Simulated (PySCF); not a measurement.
**C2H2 (acetylene) at NEVPT2(10,10)/STO-3G**

Aim: the vertical ionisation energy of C2H2 (acetylene) at NEVPT2(10,10)/STO-3G, from 2 runs. The job is set up through a Python script.

The results are computed with PySCF 2.14.0.

9 further runs of the same task are left out: 3 that didn't finish, 6 set aside as unsound or not needed.

**What was measured.**

From NIST CCCBDB, for the gas: vertical ionisation energy 11.49 eV.

How close the calculation comes is told below.

## Step 1: The molecule

C2H2 has 4 atoms, charge 0, and is taken as a singlet. As SMILES, `C#C`. The coordinates come from a PBE0-D4/def2-TZVP relaxation.

Bond lengths: C1–C2 1.197 Å, C1–H3 1.065 Å, C2–H4 1.065 Å. Angles: C1–C2–H4 180.0°, C2–C1–H3 180.0°.

## Step 2: A single-point energy at NEVPT2(10,10)/STO-3G

File calc.py:

```python
import numpy
from pyscf import gto, scf, mp, mcscf, mrpt

mol = gto.Mole()
mol.atom = 'C 0.155500 -0.542100 0.200400; C -0.155500 0.542100 -0.200400; H 0.432200 -1.506500 0.556900; H -0.432200 1.506500 -0.556900'
mol.basis = 'sto-3g'
mol.max_memory = 1860
mol.verbose = 4
mol.spin = 0
mol.build()

calc0 = scf.RHF(mol)
calc0.conv_tol = 1e-10
calc0.kernel()
if not calc0.converged:
    calc0 = calc0.newton().run(calc0.mo_coeff, calc0.mo_occ)

pt = mp.MP2(scf.addons.convert_to_uhf(calc0)).run()
noons, natorbs = mcscf.addons.make_natural_orbitals(pt)
print('natural occupations', numpy.round(noons[:40], 4))
cas = mcscf.CASSCF(calc0, 10, 10)
cas.fix_spin_(ss=0.0)
cas.natorb = True
cas.kernel(natorbs)
e_pt2 = mrpt.NEVPT(cas).kernel()
e_final = cas.e_tot + e_pt2
print(f'total energy: {e_final:.8f} hartree')
```

Command:

```console
OMP_NUM_THREADS=1 python calc.py
```

The program printed:

```text
PySCF version 2.14.0

[INPUT] num. atoms = 4
[INPUT] num. electrons = 14
[INPUT] charge = 0
[INPUT] spin (= nelec alpha-beta = 2S) = 0
[INPUT] symmetry False subgroup None
[INPUT] Mole.unit = angstrom
[INPUT] Symbol           X                Y                Z      unit          X                Y                Z       unit  Magmom
[INPUT]  1 C      0.155500000000  -0.542100000000   0.200400000000 AA    0.293852412370  -1.024420532127   0.378701115363 Bohr   0.0
[INPUT]  2 C     -0.155500000000   0.542100000000  -0.200400000000 AA   -0.293852412370   1.024420532127  -0.378701115363 Bohr   0.0
[INPUT]  3 H      0.432200000000  -1.506500000000   0.556900000000 AA    0.816739631037  -2.846872406657   1.052388478770 Bohr   0.0
[INPUT]  4 H     -0.432200000000   1.506500000000  -0.556900000000 AA   -0.816739631037   2.846872406657  -1.052388478770 Bohr   0.0

[... 38 lines left out ...]
converged SCF energy = -75.8539485484929
[... 32 lines left out ...]
sorting_mo_energy = False
[... 20 lines left out ...]
1-step CASSCF converged in   3 macro ( 10 JK   4 micro) steps
[... 3 lines left out ...]
Natural orbital (expansion on meta-Lowdin AOs) in CAS space
[... 22 lines left out ...]
CASSCF energy = -76.0241769524644
[... 7 lines left out ...]
Natural orbital (expansion on meta-Lowdin AOs) in CAS space
[... 30 lines left out ...]
Nevpt2 Energy = -0.000579692840368
total energy: -76.02475665 hartree
```

It took 32 s on 1 thread of Arm Neoverse V2, shared host; peak memory 0.17 GiB.

## Step 3: The doublet cation, same level

File job.py:

```python
import numpy
from pyscf import gto, scf, mp, mcscf, mrpt

system = gto.M(
    atom='''
C      0.293852    -1.024421     0.378701
C     -0.293852     1.024421    -0.378701
H      0.816740    -2.846872     1.052388
H     -0.816740     2.846872    -1.052388
''',
    spin=1,
    max_memory=1860,
    verbose=3,
    unit='bohr',
    charge=1,
    basis='sto-3g',
)

mf = scf.ROHF(system)
mf.conv_tol = 1e-10
mf.kernel()
if not mf.converged:
    mf = mf.newton().run(mf.mo_coeff, mf.mo_occ)

pt = mp.MP2(scf.addons.convert_to_uhf(mf)).run()
noons, natorbs = mcscf.addons.make_natural_orbitals(pt)
print('natural occupations', numpy.round(noons[:40], 4))
cas = mcscf.CASSCF(mf, 10, 9)
cas.fix_spin_(ss=0.75)
cas.natorb = True
cas.kernel(natorbs)
e_pt2 = mrpt.NEVPT(cas).kernel()
energy = cas.e_tot + e_pt2
print(f'total energy: {energy:.8f} hartree')
```

Command:

```console
OMP_NUM_THREADS=1 python job.py
```

The program printed:

```text
converged SCF energy = -75.5265237392092
E(UMP2) = -75.6285721517168  E_corr = -0.102048412507597
E(SCS-UMP2) = -75.6316075504188  E_corr = -0.105083811209651
natural occupations [2.     2.     1.9904 1.9887 1.9861 1.9538 0.9838 0.0469 0.0203 0.0145
 0.0087 0.0068]
CASSCF energy = -75.6544760447266
CASCI E = -75.6544760447266  E(CI) = -24.7618001164010  S^2 = 0.7500000
Sr    (-1)',   E = -0.00000000000000
Si    (+1)',   E = -0.00035022108989
Sijrs (0)  ,   E = 0.00000000000000
Sijr  (+1) ,   E = -0.00000000000000
Srsi  (-1) ,   E = -0.00000000000000
Srs   (-2) ,   E = 0.00000000000000
Sij   (+2) ,   E = -0.00020811827739
Sir   (0)' ,   E = -0.00000000000000
Nevpt2 Energy = -0.000558339367287
total energy: -75.65503438 hartree
```

Wall time 26 s (1 thread of Arm Neoverse V2, shared host); peak memory 0.16 GiB.

## Step 4: What came out

Level: NEVPT2(10,10)/STO-3G.

| quantity | value |
| --- | --- |
| singlet C2H2: total energy | -76.02476 Eh |
| singlet C2H2: dipole moment (Hartree–Fock density) | 0.00 D |
| singlet C2H2: HOMO energy (Hartree–Fock orbitals) | -9.55 eV |
| singlet C2H2: LUMO energy (Hartree–Fock orbitals) | 10.84 eV |
| singlet C2H2: HOMO–LUMO gap (Hartree–Fock orbitals) | 20.39 eV |
| doublet cation: total energy | -75.65503 Eh |
| vertical ionisation energy (to the doublet cation) | 10.061 eV |

In words: The vertical ionisation energy comes to 10.06 eV (232 kcal/mol). The measured vertical value is 11.49 eV (NIST CCCBDB): this level is 1.43 eV (12 %) too low. In a minimal basis such a difference can be off by several eV, whatever the method. Mulliken charges (singlet C2H2) of the mean-field density run from -0.11 on C1 to +0.11 on H3; they depend strongly on the basis.
